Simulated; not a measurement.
**Computed properties of Si$_{2}$N$_{2}$O**

Si2N2O:
```
Si2N2O
1.0
    4.46074    -2.75861     0.00000
    4.46074     2.75861     0.00000
    0.00000     0.00000     4.86510
Si N O
4 4 2
Cartesian
  1.57544   0.83260   1.31887
  7.34603  -0.83260   3.75142
  7.34603   0.83260   1.31887
  1.57544  -0.83260   3.75142
  1.94614   0.68439   2.99816
  6.97533  -0.68439   0.56560
  6.97533   0.68439   2.99816
  1.94614  -0.68439   0.56560
  4.46074  -1.58753   1.06079
  4.46074   1.58753   3.49334
```

Space group Cmc2_1 (No. 36); conventional cell a = 8.921 Å, b = 5.517 Å, c = 4.865 Å, α = β = γ = 90.00°.

Method: plane-wave PAW PBEsol. The cell and atoms are relaxed at this level. Other levels are named where they apply.

### Cell and energy

Volume per atom: 11.97 Å³
Density: 2.78 g/cm³
Formation energy from the elements (no fitted shifts): -1.71 eV/atom

### Electronic structure

* **Band gap**: 4.94 eV (direct)
* **Valence-band maximum**: at Γ
* **Conduction-band minimum**: at Γ
* **Electron effective mass**: 0.43, 0.46, 0.49 mₑ (principal values)
* **Hole effective mass**: 1.7, 2.6, 3.4 mₑ (principal values)
* **HSE06 gap on the PBEsol cell**: 6.54 eV

### Mechanics

- Elastic constants (relaxed ions, GPa): C11 = 296, C22 = 228, C33 = 307, C12 = 72.7, C13 = 47.0, C23 = 31.6, C44 = 131, C55 = 57.4, C66 = 72.8
- Mechanical stability: stable (all eigenvalues of C positive)
- Hill bulk and shear moduli: 125 and 92.6 GPa
- Young's modulus: 223 GPa
- Poisson's ratio: 0.20
- Debye temperature from the elastic constants: 829 K
- Piezoelectric stress constants (proper, relaxed ions, C/m²): e15 = -0.18, e24 = -0.15, e31 = -0.24, e32 = -0.13, e33 = 0.37

### Dielectric response

* **Electronic dielectric constant ε∞ (DFPT)**: 3.18 (xx), 3.44 (yy), 3.59 (zz)
* **Static dielectric constant ε0 (ions relaxed, cell fixed)**: 5.67 (xx), 6.42 (yy), 6.82 (zz)
* **Born charges (a third of the trace)**: Si +3.34, N -2.34, O -1.99 e
* **Largest static χ(2) component**: 2.2 pm/V

### Phonons

Highest zone-centre frequency (without LO–TO term): 1053 cm⁻¹
Zone-centre stability: no imaginary mode at Γ
Dynamical stability on the path: stable (no imaginary branch)
Zero-point energy: 109.7 meV/atom
Vibrational entropy at 300 K: 10.8 J/(K·mol of atoms)

Measured values beside these (the calculation is for a static lattice, so differences also hold thermal and zero-point effects unless the basis says static lattice):

```tsv
quantity	measured	PBEsol	basis and source
gap (eV)	5.40	4.94; HSE06 6.54	optical gap; temperature not stated; as given in arXiv:2009.06932
ΔH_f (eV/atom)	-1.96	-1.71	room temperature; 298 K; as given in McBride, Gordon, Reno, NASA TM-4513 (1993)
```

The first step of the workflow began from a Materials Project structure, measured or hypothetical; the Crystallography Open Database files this formula in space group No. 36, but the cells were not matched. Whether it is the stable phase at ambient conditions was not checked. The PBEsol relaxation kept the symmetry of its start. Signs of piezoelectric constants follow the polarity of the cell as given. The references are the lowest solids computed at this level, not always the standard phases (solids in place of the gases).

Potentials: the earlier of the program's two PAW sets. The files were generated under PBE; for other functionals the program regenerates the frozen cores, and for LDA and PBEsol the local potential too.
